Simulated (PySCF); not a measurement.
**Thio-thionyl fluoride (S₂F₂): electronic excitations at several levels of theory, part 1 of 2**

Aim: compute the electronic excitations of Thio-thionyl fluoride (S₂F₂) (`FS(F)=S`) at several levels, and see how far they spread and what each costs.

The runs use PySCF 2.14.0, with density-fitted response routines of our own; the level of theory stands in each step. All values are computed, except where a source is named. Atoms count from 0, in the outputs and in this text.

**What was measured.**

NIST CCCBDB Release 22 (SRD 101), experimental dipoles reports, for the gas: dipole moment 1.03 D.

The runs below are set against these values where they give the same quantity.

## 1. The molecule as given

4 atoms, charge 0, multiplicity 1; geometry from: MMFF94s.

Bonds of the start (Å): F0–S1 1.59, S1–F2 1.59, S1–S3 2.06.

## 2. Geometry optimisation at PBE0-D3(BJ)/def2-SVP

What the job is given:

```
{"job": {"xc": "PBE0", "basis": "def2-SVP", "d3": "d3bj", "grid": 1, "kind": "geom"}, "charge": 0, "multiplicity": 1}
F      1.440170     0.038226    -0.260766
S      0.102201     0.184306     0.593745
F     -0.650521     1.279990    -0.286353
S     -0.891850    -1.502521    -0.046626
```

Standard output:

```text
step   0  E = -995.11668111  max force = 0.081960
step   1  E = -995.13462293  max force = 0.037769
step   2  E = -995.13823128  max force = 0.012597
step   3  E = -995.13890751  max force = 0.004196
step   4  E = -995.13896833  max force = 0.001713
step   5  E = -995.13898449  max force = 0.000221
step   6  E = -995.13899442  max force = 0.000979
step   7  E = -995.13902596  max force = 0.003261
step   8  E = -995.13902383  max force = 0.004602
step   9  E = -995.13904321  max force = 0.003840
step  10  E = -995.13906604  max force = 0.002583
step  11  E = -995.13908312  max force = 0.000816
step  12  E = -995.13908478  max force = 0.000261
optimisation converged
```

Wall time 26 s (1 thread, shared host).

Along the way:

| step | energy from step 0 (eV) | largest force component (eV/Å) |
| --- | --- | --- |
| 0 | 0.0000 | 4.2146 |
| 1 | -0.4882 | 1.9422 |
| 2 | -0.5864 | 0.6478 |
| 3 | -0.6048 | 0.2158 |
| 4 | -0.6065 | 0.0881 |
| 5 | -0.6069 | 0.0114 |
| 6 | -0.6072 | 0.0503 |
| 7 | -0.6080 | 0.1677 |
| 8 | -0.6080 | 0.2366 |
| 9 | -0.6085 | 0.1975 |
| 10 | -0.6091 | 0.1328 |
| 11 | -0.6096 | 0.0420 |
| 12 | -0.6096 | 0.0134 |

Distances of close pairs at the start and the end, largest changes first:

| bond | before (Å) | after (Å) | change (Å) |
| --- | --- | --- | --- |
| S1–S3 | 2.060 | 1.874 | -0.186 |
| S1–F2 | 1.594 | 1.632 | +0.038 |
| F0–S1 | 1.594 | 1.632 | +0.037 |

The final coordinates are the input of the step that follows.

| at the end point | value |
| --- | --- |
| point group (found at 0.08 Å tolerance) | Cs |
| rotational constants (GHz, main isotopes) | 7.920, 3.876, 2.957 |
| dipole moment (D) | 1.31 |

## 3. TDDFT and polarisability: HF/def2-SVPD

What the job is given:

```
{"job": {"kind": "uv", "xc": "HF", "basis": "def2-SVPD", "ip": true}, "charge": 0, "multiplicity": 1}
F      1.419054     0.240130    -0.279206
S     -0.010287     0.216651     0.507460
F     -0.733804     1.077178    -0.675612
S     -0.674964    -1.533959     0.447357
```

With the program's defaults for keys left out, this is: TDDFT HF/def2-SVPD, vertical, gas phase, core orbitals frozen in the response.

Standard output:

```text
final grid: 46704 points
cycle   1  E = -993.3286871326  dE =  6.857e-01  |g| = 7.271e-01  |ddm| = 2.568e+00
cycle   2  E = -993.4010648166  dE = -7.238e-02  |g| = 4.956e-01  |ddm| = 1.218e+00
cycle   3  E = -993.4550575264  dE = -5.399e-02  |g| = 5.649e-02  |ddm| = 5.217e-01
cycle   4  E = -993.4566391239  dE = -1.582e-03  |g| = 1.804e-02  |ddm| = 1.363e-01
cycle   5  E = -993.4569290797  dE = -2.900e-04  |g| = 6.259e-03  |ddm| = 5.845e-02
cycle   6  E = -993.4569771944  dE = -4.811e-05  |g| = 1.755e-03  |ddm| = 2.984e-02
cycle   7  E = -993.4569807796  dE = -3.585e-06  |g| = 6.630e-04  |ddm| = 8.376e-03
cycle   8  E = -993.4569810221  dE = -2.425e-07  |g| = 2.107e-04  |ddm| = 2.130e-03
cycle   9  E = -993.4569810414  dE = -1.932e-08  |g| = 4.756e-05  |ddm| = 3.942e-04
cycle  10  E = -993.4569810433  dE = -1.845e-09  |g| = 1.632e-05  |ddm| = 1.201e-04
cycle  11  E = -993.4569810435  dE = -2.394e-10  |g| = 2.449e-06  |ddm| = 4.969e-05
converged SCF energy = -993.4569810435

Static polarisability (au): isotropic 42.598, principal 34.027 37.409 56.358

Singlet excitations
state   eV       nm        f      main configurations
  1   4.5909    270.1   0.00436   H->L 0.93
  2   5.8396    212.3   0.02728   H-1->L 0.68, H->L+2 0.14
  3   6.6076    187.6   0.01003   H->L+9 0.36, H->L+1 0.26, H->L+2 0.14
  4   6.8345    181.4   0.00066   H-1->L+2 0.45, H-1->L+9 0.23, H-1->L+5 0.10
  5   7.1260    174.0   0.00525   H-2->L 0.79
  6   7.4841    165.7   0.00181   H-1->L+1 0.31, H-1->L+8 0.19, H-1->L+9 0.17
  7   7.5261    164.7   0.30013   H->L+2 0.18, H->L+3 0.18, H-1->L 0.13
  8   8.3805    147.9   0.10966   H->L+3 0.56, H->L+2 0.19, H->L+6 0.18
  9   8.9742    138.2   0.13193   H-1->L+3 0.59, H-1->L+6 0.21, H-1->L+2 0.15
 10   9.0213    137.4   0.07390   H-2->L+2 0.31, H-2->L+8 0.16, H-2->L+3 0.15

Triplet excitations (Tamm-Dancoff, eV): 3.8757 4.0957 5.4810 5.7249
Vertical ionisation energy (delta-SCF) = 9.6726 eV
```

Run time: 4.6 s. Hardware: 1 thread, shared host.

Frontier orbitals and where they lie:

| orbital | eV | atoms |
| --- | --- | --- |
| HOMO−3 | -17.91 | S3 33 %, S1 27 %, F2 20 % |
| HOMO−2 | -14.42 | S1 43 %, S3 35 %, F0 11 % |
| HOMO−1 | -11.65 | S3 71 %, S1 19 %, F2 5 % |
| HOMO | -11.04 | S3 73 %, S1 19 % |
| LUMO | 0.92 | S1 52 %, S3 29 %, F2 10 % |
| LUMO+1 | 1.76 | S1 52 %, S3 44 % |
| LUMO+2 | 2.15 | S1 42 %, S3 37 %, F0 10 % |

With each of the 10 states as a Gaussian band of 0.4 eV half-width at 1/e, the curve within the window shown has maxima at 270 nm (ε 180), 212 nm (ε 1,100), 165 nm (ε 12,000), 139 nm (ε 8,800) L/(mol cm). Beyond the last state computed it falls off for lack of states. The curve at chosen wavelengths:

(nm, ε (L/mol/cm)): (133, 4238), (140, 8494), (147, 5639), (154, 4473), (161, 10381), (168, 10858), (175, 3942), (183, 830), (190, 508), (197, 532), (204, 847), (211, 1110), (218, 957), (225, 562), (232, 243), (239, 96), (246, 70), (253, 101), (260, 146), (268, 175), (275, 169), (282, 139), (289, 100), (296, 64), (303, 37), (310, 20)

Ground-state properties from the same run:

| property | computed | measured |
| --- | --- | --- |
| dipole moment (D) | 1.40 | 1.03 |
| polarisability (Å³) | 6.31 | – |
| HOMO–LUMO gap (eV) | 11.95 | – |
| −ε(HOMO) (eV) | 11.04 | – |

Measured: gas; NIST CCCBDB Release 22 (SRD 101), experimental dipoles.

## 4. Ultraviolet spectrum: LDA/def2-SVPD

What the job is given:

```
{"job": {"kind": "uv", "xc": "LDA", "basis": "def2-SVPD", "ip": true}, "charge": 0, "multiplicity": 1}
F      1.419054     0.240130    -0.279206
S     -0.010287     0.216651     0.507460
F     -0.733804     1.077178    -0.675612
S     -0.674964    -1.533959     0.447357
```

With the program's defaults for keys left out, this is: TDDFT LDA/def2-SVPD, vertical, gas phase, core orbitals frozen in the response.

Standard output:

```text
coarse grid: 5424 points
cycle   1  E = -991.5161411534  dE =  6.866e-01  |g| = 6.497e-01  |ddm| = 2.594e+00
cycle   2  E = -990.9878841067  dE =  5.283e-01  |g| = 1.621e+00  |ddm| = 2.067e+00
cycle   3  E = -991.5768287984  dE = -5.889e-01  |g| = 3.239e-01  |ddm| = 1.781e+00
cycle   4  E = -991.6037341021  dE = -2.691e-02  |g| = 1.220e-01  |ddm| = 5.000e-01
cycle   5  E = -991.6074126121  dE = -3.679e-03  |g| = 2.873e-02  |ddm| = 1.412e-01
cycle   6  E = -991.6076598767  dE = -2.473e-04  |g| = 4.568e-03  |ddm| = 3.497e-02
cycle   7  E = -991.6076669183  dE = -7.042e-06  |g| = 1.220e-03  |ddm| = 7.816e-03
final grid: 46704 points
cycle   8  E = -991.6855599521  dE = -3.817e-06  |g| = 3.530e-03  |ddm| = 1.012e-02
cycle   9  E = -991.6855463022  dE =  1.365e-05  |g| = 9.380e-03  |ddm| = 9.330e-03
cycle  10  E = -991.6855622782  dE = -1.598e-05  |g| = 6.666e-04  |ddm| = 6.641e-03
cycle  11  E = -991.6855623585  dE = -8.031e-08  |g| = 3.407e-04  |ddm| = 9.667e-04
cycle  12  E = -991.6855623824  dE = -2.393e-08  |g| = 1.686e-04  |ddm| = 5.594e-04
cycle  13  E = -991.6855623904  dE = -7.941e-09  |g| = 3.787e-05  |ddm| = 2.177e-04
cycle  14  E = -991.6855623907  dE = -3.292e-10  |g| = 6.108e-06  |ddm| = 4.437e-05
converged SCF energy = -991.6855623907

Static polarisability (au): isotropic 46.518, principal 37.188 40.487 61.878

Singlet excitations
state   eV       nm        f      main configurations
  1   3.9796    311.5   0.00198   H->L 0.98
  2   4.9048    252.8   0.00189   H-1->L 0.53, H->L+1 0.47
  3   5.6654    218.8   0.00045   H-1->L+1 0.97
  4   5.9302    209.1   0.01602   H-2->L 0.66, H->L+1 0.11, H->L+2 0.10
  5   5.9368    208.8   0.03130   H-2->L 0.31, H->L+1 0.23, H->L+2 0.21
  6   6.5402    189.6   0.11830   H->L+2 0.63, H-2->L+1 0.11, H->L+1 0.08
  7   6.8842    180.1   0.00048   H-1->L+2 0.98
  8   7.1486    173.4   0.04724   H-2->L+1 0.64, H-3->L 0.21
  9   7.3985    167.6   0.02587   H-3->L 0.76, H-2->L+1 0.14
 10   7.4723    165.9   0.06508   H->L+3 0.97

Triplet excitations (Tamm-Dancoff, eV): 3.5244 3.9453 4.5486 5.2070
Vertical ionisation energy (delta-SCF) = 10.8990 eV
Vertical electron affinity (delta-SCF) = 0.4140 eV
```

Wall time 20 s (1 thread, shared host).

This run: HOMO -7.35 eV, LUMO -3.64 eV; lowest singlet 3.98 eV.

## 5. Excited states and response: PBE/def2-SVPD

What the job is given:

```
{"job": {"kind": "uv", "xc": "PBE", "basis": "def2-SVPD", "ip": true}, "charge": 0, "multiplicity": 1}
F      1.419054     0.240130    -0.279206
S     -0.010287     0.216651     0.507460
F     -0.733804     1.077178    -0.675612
S     -0.674964    -1.533959     0.447357
```

Level: TDDFT PBE/def2-SVPD, vertical, gas phase, core orbitals frozen in the response.

Standard output:

```text
coarse grid: 5424 points
cycle   1  E = -994.9103552932  dE =  6.968e-01  |g| = 6.904e-01  |ddm| = 2.631e+00
cycle   2  E = -994.3776026540  dE =  5.328e-01  |g| = 1.678e+00  |ddm| = 2.081e+00
cycle   3  E = -994.9906712032  dE = -6.131e-01  |g| = 2.578e-01  |ddm| = 1.722e+00
cycle   4  E = -995.0048492801  dE = -1.418e-02  |g| = 1.492e-01  |ddm| = 4.784e-01
cycle   5  E = -995.0109284771  dE = -6.079e-03  |g| = 2.902e-02  |ddm| = 1.847e-01
cycle   6  E = -995.0111680632  dE = -2.396e-04  |g| = 4.205e-03  |ddm| = 3.546e-02
cycle   7  E = -995.0111739539  dE = -5.891e-06  |g| = 1.171e-03  |ddm| = 7.565e-03
final grid: 46704 points
cycle   8  E = -995.1353687070  dE = -1.595e-05  |g| = 4.510e-03  |ddm| = 3.851e-02
cycle   9  E = -995.1353596735  dE =  9.033e-06  |g| = 8.073e-03  |ddm| = 1.289e-02
cycle  10  E = -995.1353717451  dE = -1.207e-05  |g| = 2.626e-03  |ddm| = 8.578e-03
cycle  11  E = -995.1353731443  dE = -1.399e-06  |g| = 6.976e-04  |ddm| = 3.006e-03
cycle  12  E = -995.1353732360  dE = -9.164e-08  |g| = 2.668e-04  |ddm| = 9.641e-04
cycle  13  E = -995.1353732557  dE = -1.970e-08  |g| = 7.769e-05  |ddm| = 3.720e-04
cycle  14  E = -995.1353732570  dE = -1.344e-09  |g| = 2.072e-05  |ddm| = 9.227e-05
cycle  15  E = -995.1353732571  dE = -1.203e-10  |g| = 3.468e-06  |ddm| = 3.025e-05
converged SCF energy = -995.1353732571

Static polarisability (au): isotropic 46.651, principal 37.234 40.611 62.108

Singlet excitations
state   eV       nm        f      main configurations
  1   3.9952    310.3   0.00211   H->L 0.98
  2   4.9048    252.8   0.00224   H-1->L 0.54, H->L+1 0.45
  3   5.6884    218.0   0.00052   H-1->L+1 0.98
  4   5.9381    208.8   0.00354   H-2->L 0.95
  5   5.9583    208.1   0.04561   H->L+1 0.34, H->L+2 0.31, H-1->L 0.23
  6   6.5132    190.4   0.12795   H->L+2 0.62, H-2->L+1 0.10, H->L+1 0.09
  7   6.8684    180.5   0.00054   H-1->L+2 0.98
  8   7.1546    173.3   0.03784   H-2->L+1 0.60, H-3->L 0.28
  9   7.3435    168.8   0.05303   H->L+3 0.79, H-3->L 0.12
 10   7.3772    168.1   0.03509   H-3->L 0.60, H->L+3 0.20, H-2->L+1 0.13

Triplet excitations (Tamm-Dancoff, eV): 3.4751 3.8237 4.5064 5.1074
Vertical ionisation energy (delta-SCF) = 10.6475 eV
Vertical electron affinity (delta-SCF) = 0.3217 eV
```

Run time: 28 s. Hardware: 1 thread, shared host.

This run: HOMO -7.19 eV, LUMO -3.45 eV; lowest singlet 4.00 eV.

## 6. Excited states and response: B3LYP/def2-SVPD

What the job is given:

```
{"job": {"kind": "uv", "xc": "B3LYP", "basis": "def2-SVPD", "ip": true}, "charge": 0, "multiplicity": 1}
F      1.419054     0.240130    -0.279206
S     -0.010287     0.216651     0.507460
F     -0.733804     1.077178    -0.675612
S     -0.674964    -1.533959     0.447357
```

With the program's defaults for keys left out, this is: TDDFT B3LYP/def2-SVPD, vertical, gas phase, core orbitals frozen in the response.

Standard output:

```text
coarse grid: 5424 points
cycle   1  E = -995.4676193969  dE =  7.059e-01  |g| = 7.287e-01  |ddm| = 2.533e+00
cycle   2  E = -995.1688151980  dE =  2.988e-01  |g| = 1.398e+00  |ddm| = 1.806e+00
cycle   3  E = -995.5750782886  dE = -4.063e-01  |g| = 1.036e-01  |ddm| = 1.276e+00
cycle   4  E = -995.5757635614  dE = -6.853e-04  |g| = 9.805e-02  |ddm| = 2.377e-01
cycle   5  E = -995.5784582544  dE = -2.695e-03  |g| = 1.387e-02  |ddm| = 1.202e-01
cycle   6  E = -995.5785020441  dE = -4.379e-05  |g| = 1.304e-03  |ddm| = 1.460e-02
cycle   7  E = -995.5785026103  dE = -5.662e-07  |g| = 3.715e-04  |ddm| = 2.266e-03
final grid: 46704 points
cycle   8  E = -995.6698324962  dE = -2.978e-06  |g| = 3.958e-03  |ddm| = 1.317e-02
cycle   9  E = -995.6698224152  dE =  1.008e-05  |g| = 8.115e-03  |ddm| = 9.205e-03
cycle  10  E = -995.6698352139  dE = -1.280e-05  |g| = 6.706e-04  |ddm| = 7.112e-03
cycle  11  E = -995.6698353537  dE = -1.398e-07  |g| = 1.446e-04  |ddm| = 1.015e-03
cycle  12  E = -995.6698353595  dE = -5.788e-09  |g| = 3.068e-05  |ddm| = 2.009e-04
cycle  13  E = -995.6698353597  dE = -2.526e-10  |g| = 5.203e-06  |ddm| = 4.337e-05
converged SCF energy = -995.6698353597

Static polarisability (au): isotropic 45.501, principal 36.262 39.598 60.642

Singlet excitations
state   eV       nm        f      main configurations
  1   4.0422    306.7   0.00245   H->L 0.99
  2   5.0374    246.1   0.00412   H-1->L 0.57, H->L+1 0.42
  3   5.8678    211.3   0.00087   H-1->L+1 0.99
  4   6.0852    203.7   0.04056   H->L+2 0.45, H->L+1 0.30, H-1->L 0.19
  5   6.2438    198.6   0.00282   H-2->L 0.97
  6   6.6706    185.9   0.17213   H->L+2 0.50, H->L+1 0.18, H-1->L 0.12
  7   6.9460    178.5   0.00075   H-1->L+2 0.97
  8   7.5689    163.8   0.05282   H->L+3 0.69, H-2->L+1 0.24
  9   7.5897    163.4   0.07037   H-2->L+1 0.57, H->L+3 0.30
 10   8.1209    152.7   0.00468   H-3->L 0.98

Triplet excitations (Tamm-Dancoff, eV): 3.5184 3.8600 4.6985 5.3324
Vertical ionisation energy (delta-SCF) = 10.7528 eV
Vertical electron affinity (delta-SCF) = 0.4630 eV
```

Wall time 24 s (1 thread, shared host).

This run: HOMO -8.14 eV, LUMO -2.81 eV; lowest singlet 4.04 eV.

## 7. TDDFT and polarisability: PBE0/def2-SVPD

What the job is given:

```
{"job": {"kind": "uv", "xc": "PBE0", "basis": "def2-SVPD", "ip": true}, "charge": 0, "multiplicity": 1}
F      1.419054     0.240130    -0.279206
S     -0.010287     0.216651     0.507460
F     -0.733804     1.077178    -0.675612
S     -0.674964    -1.533959     0.447357
```

Level: TDDFT PBE0/def2-SVPD, vertical, gas phase, core orbitals frozen in the response.

Standard output:

```text
coarse grid: 5424 points
cycle   1  E = -994.9788319829  dE =  6.981e-01  |g| = 6.932e-01  |ddm| = 2.619e+00
cycle   2  E = -994.7615033832  dE =  2.173e-01  |g| = 1.226e+00  |ddm| = 1.684e+00
cycle   3  E = -995.0779568377  dE = -3.165e-01  |g| = 8.822e-02  |ddm| = 1.158e+00
cycle   4  E = -995.0788640460  dE = -9.072e-04  |g| = 7.679e-02  |ddm| = 2.036e-01
cycle   5  E = -995.0804906081  dE = -1.627e-03  |g| = 1.135e-02  |ddm| = 9.723e-02
cycle   6  E = -995.0805181838  dE = -2.758e-05  |g| = 1.116e-03  |ddm| = 1.169e-02
cycle   7  E = -995.0805186140  dE = -4.302e-07  |g| = 3.743e-04  |ddm| = 2.039e-03
final grid: 46704 points
cycle   8  E = -995.1747505342  dE = -1.229e-05  |g| = 2.503e-03  |ddm| = 2.943e-02
cycle   9  E = -995.1747512580  dE = -7.238e-07  |g| = 1.758e-03  |ddm| = 5.892e-03
cycle  10  E = -995.1747520307  dE = -7.727e-07  |g| = 4.372e-04  |ddm| = 2.695e-03
cycle  11  E = -995.1747520721  dE = -4.139e-08  |g| = 1.151e-04  |ddm| = 5.207e-04
cycle  12  E = -995.1747520751  dE = -3.040e-09  |g| = 5.074e-05  |ddm| = 1.964e-04
cycle  13  E = -995.1747520757  dE = -5.557e-10  |g| = 2.459e-05  |ddm| = 7.738e-05
converged SCF energy = -995.1747520757

Static polarisability (au): isotropic 44.956, principal 35.824 39.140 59.904

Singlet excitations
state   eV       nm        f      main configurations
  1   4.1046    302.1   0.00261   H->L 0.99
  2   5.1549    240.5   0.00462   H-1->L 0.58, H->L+1 0.41
  3   6.0159    206.1   0.00090   H-1->L+1 0.99
  4   6.2118    199.6   0.04348   H->L+2 0.46, H->L+1 0.29, H-1->L 0.19
  5   6.3218    196.1   0.00286   H-2->L 0.98
  6   6.7994    182.3   0.17851   H->L+2 0.49, H->L+1 0.19, H-1->L 0.12
  7   7.0994    174.6   0.00056   H-1->L+2 0.96
  8   7.7054    160.9   0.05728   H-2->L+1 0.80
  9   7.8192    158.6   0.07286   H->L+3 0.96
 10   8.2932    149.5   0.00446   H-3->L 0.98

Triplet excitations (Tamm-Dancoff, eV): 3.5252 3.8659 4.7652 5.3615
Vertical ionisation energy (delta-SCF) = 10.7329 eV
Vertical electron affinity (delta-SCF) = 0.4760 eV
```

Wall time 24 s (1 thread, shared host).

This run: HOMO -8.38 eV, LUMO -2.62 eV; lowest singlet 4.10 eV.

## 8. Excited states and response: BHandHLYP/def2-SVPD

What the job is given:

```
{"job": {"kind": "uv", "xc": "BHandHLYP", "basis": "def2-SVPD", "ip": true}, "charge": 0, "multiplicity": 1}
F      1.419054     0.240130    -0.279206
S     -0.010287     0.216651     0.507460
F     -0.733804     1.077178    -0.675612
S     -0.674964    -1.533959     0.447357
```

Method: TDDFT BHandHLYP/def2-SVPD, vertical, gas phase, core orbitals frozen in the response.

Standard output:

```text
coarse grid: 5424 points
cycle   1  E = -995.3711491959  dE =  7.029e-01  |g| = 7.228e-01  |ddm| = 2.521e+00
cycle   2  E = -995.2970498443  dE =  7.410e-02  |g| = 9.495e-01  |ddm| = 1.489e+00
cycle   3  E = -995.4835328806  dE = -1.865e-01  |g| = 4.886e-02  |ddm| = 8.712e-01
cycle   4  E = -995.4840614702  dE = -5.286e-04  |g| = 3.169e-02  |ddm| = 1.118e-01
cycle   5  E = -995.4843514312  dE = -2.900e-04  |g| = 1.254e-02  |ddm| = 5.177e-02
cycle   6  E = -995.4843916052  dE = -4.017e-05  |g| = 1.492e-03  |ddm| = 1.497e-02
cycle   7  E = -995.4843934683  dE = -1.863e-06  |g| = 5.303e-04  |ddm| = 5.616e-03
final grid: 46704 points
cycle   8  E = -995.5424799894  dE = -1.810e-06  |g| = 2.284e-03  |ddm| = 7.513e-03
cycle   9  E = -995.5424792540  dE =  7.354e-07  |g| = 3.057e-03  |ddm| = 3.742e-03
cycle  10  E = -995.5424809226  dE = -1.669e-06  |g| = 1.245e-04  |ddm| = 2.304e-03
cycle  11  E = -995.5424809259  dE = -3.272e-09  |g| = 8.879e-05  |ddm| = 2.776e-04
cycle  12  E = -995.5424809284  dE = -2.525e-09  |g| = 2.009e-05  |ddm| = 1.413e-04
cycle  13  E = -995.5424809286  dE = -1.583e-10  |g| = 3.943e-06  |ddm| = 3.166e-05
converged SCF energy = -995.5424809286

Static polarisability (au): isotropic 43.980, principal 34.994 38.347 58.600

Singlet excitations
state   eV       nm        f      main configurations
  1   4.2038    294.9   0.00310   H->L 0.99
  2   5.3299    232.6   0.00958   H-1->L 0.63, H->L+1 0.35
  3   6.2441    198.6   0.00132   H-1->L+1 0.96
  4   6.3107    196.5   0.02863   H->L+2 0.53, H->L+1 0.21, H-1->L 0.13
  5   6.6176    187.4   0.00332   H-2->L 0.95
  6   6.9791    177.7   0.22735   H->L+1 0.32, H->L+2 0.30, H-1->L 0.15
  7   7.1342    173.8   0.00070   H-1->L+2 0.80
  8   7.9654    155.7   0.07821   H->L+3 0.93
  9   8.1428    152.3   0.05949   H-2->L+1 0.78
 10   8.6057    144.1   0.10738   H-1->L+3 0.93

Triplet excitations (Tamm-Dancoff, eV): 3.6283 3.9400 5.0313 5.5994
Vertical ionisation energy (delta-SCF) = 10.6385 eV
Vertical electron affinity (delta-SCF) = 0.5007 eV
```

Run time: 24 s. Hardware: 1 thread, shared host.

Key values: HOMO -9.42 eV, LUMO -1.63 eV; lowest singlet 4.20 eV.

## 9. TDDFT and polarisability: CAM-B3LYP/def2-SVPD

What the job is given:

```
{"job": {"kind": "uv", "xc": "CAM-B3LYP", "basis": "def2-SVPD", "ip": true}, "charge": 0, "multiplicity": 1}
F      1.419054     0.240130    -0.279206
S     -0.010287     0.216651     0.507460
F     -0.733804     1.077178    -0.675612
S     -0.674964    -1.533959     0.447357
```

With the program's defaults for keys left out, this is: TDDFT CAM-B3LYP/def2-SVPD, vertical, gas phase, core orbitals frozen in the response.

Standard output:

```text
coarse grid: 5424 points
cycle   1  E = -995.3944975415  dE =  6.954e-01  |g| = 7.571e-01  |ddm| = 2.476e+00
cycle   2  E = -995.2860230694  dE =  1.085e-01  |g| = 1.081e+00  |ddm| = 1.584e+00
cycle   3  E = -995.5190744390  dE = -2.331e-01  |g| = 4.041e-02  |ddm| = 9.218e-01
cycle   4  E = -995.5194650089  dE = -3.906e-04  |g| = 1.163e-02  |ddm| = 7.124e-02
cycle   5  E = -995.5195121826  dE = -4.717e-05  |g| = 2.852e-03  |ddm| = 1.892e-02
cycle   6  E = -995.5195153822  dE = -3.200e-06  |g| = 1.794e-03  |ddm| = 6.356e-03
final grid: 46704 points
cycle   7  E = -995.6115659354  dE = -4.135e-06  |g| = 1.687e-03  |ddm| = 1.038e-02
cycle   8  E = -995.6115654612  dE =  4.742e-07  |g| = 2.205e-03  |ddm| = 4.443e-03
cycle   9  E = -995.6115667448  dE = -1.284e-06  |g| = 1.544e-04  |ddm| = 2.588e-03
cycle  10  E = -995.6115667542  dE = -9.408e-09  |g| = 1.006e-04  |ddm| = 3.066e-04
cycle  11  E = -995.6115667576  dE = -3.432e-09  |g| = 4.422e-05  |ddm| = 1.694e-04
cycle  12  E = -995.6115667585  dE = -8.547e-10  |g| = 1.048e-05  |ddm| = 8.478e-05
converged SCF energy = -995.6115667585

Static polarisability (au): isotropic 45.005, principal 35.859 39.229 59.928

Singlet excitations
state   eV       nm        f      main configurations
  1   4.0644    305.0   0.00263   H->L 0.98
  2   5.1376    241.3   0.00643   H-1->L 0.59, H->L+1 0.39
  3   6.0015    206.6   0.00113   H-1->L+1 0.97
  4   6.1626    201.2   0.03969   H->L+2 0.45, H->L+1 0.26, H-1->L 0.17
  5   6.3640    194.8   0.00294   H-2->L 0.97
  6   6.8060    182.2   0.18762   H->L+2 0.39, H->L+1 0.24, H-1->L 0.12
  7   7.0227    176.5   0.00051   H-1->L+2 0.84
  8   7.7714    159.5   0.05914   H->L+3 0.58, H-2->L+1 0.31
  9   7.8026    158.9   0.07981   H-2->L+1 0.49, H->L+3 0.34
 10   8.4283    147.1   0.10136   H-1->L+3 0.91

Triplet excitations (Tamm-Dancoff, eV): 3.5313 3.8776 4.8325 5.4290
Vertical ionisation energy (delta-SCF) = 10.7624 eV
Vertical electron affinity (delta-SCF) = 0.5458 eV
```

Wall time 28 s (1 thread, shared host).

In short: HOMO -9.65 eV, LUMO -1.50 eV; lowest singlet 4.06 eV.

(Continued in part 2 of 2.)
